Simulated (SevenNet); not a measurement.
Rock-salt MgSe

All values below come from the machine-learned potential SevenNet-l3i5 (trained on PBE and PBE+U data).

Cell: relaxed at this level.

```yaml
lattice_constant_a: 5.508 Å
equilibrium_volume_per_atom: 20.89 Å³/atom
```

Measured, for comparison: lattice constant a 5.46 Å, equilibrium volume per atom 20.35 Å³/atom (room temperature, not corrected to a static lattice; as tabulated in Lucero et al. (2012), arXiv:1111.4515). Computed (rounded) less measured: lattice constant a +0.9 %, equilibrium volume per atom +2.7 %.

A machine-learned potential is trained on density-functional data: it inherits that level's misses and adds fitting errors of its own.
